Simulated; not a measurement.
We consider rock-salt SrTe, described by r²SCANh (plane waves, PAW).

Run with plane-wave cutoff 520 eV, 8×8×8 k mesh, Fermi–Dirac smearing 0.01 eV, scalar-relativistic PAW data made under PBE.

Cell (relaxed at this level):

SrTe is modelled in the cubic space group Fm-3m (No. 225), the rock salt structure, Pearson symbol cF8. Conventional cell: a = 6.701 Å, b = 6.701 Å, c = 6.701 Å, α = 90.00°, β = 90.00°, γ = 90.00°. Sr on 4a is surrounded by 6 Te at 3.350 Å (octahedral). Te on 4b sees 6 Sr at 3.350 Å (octahedral). (Neighbours: up to the widest gap in distance over summed covalent radii, below 1.35, at either atom; cation-cation and far metal-metal contacts left out.)
(The calculation used a cell of 2 atoms; values per cell refer to that cell.)

**Question.** Estimate the Γ–Γ gap, band gap and bulk modulus B0 that the calculation returns.

**Answer.** 
Γ–Γ gap: 3.99 eV
band gap: 2.65 eV (on the SCF k mesh)
bulk modulus B0: 35.3 GPa

Measured, for comparison: bulk modulus 39.5 GPa (temperature not stated, not corrected to a static lattice; as tabulated in Roshan et al. (2021), arXiv:2110.13857). Computed (rounded) less measured: bulk modulus -11 %.

Spin–orbit coupling is not included; with these elements it can move the gap by several tenths of an eV or more.

Static lattice: no zero-point or thermal effects.

The program is an electronic-structure code.
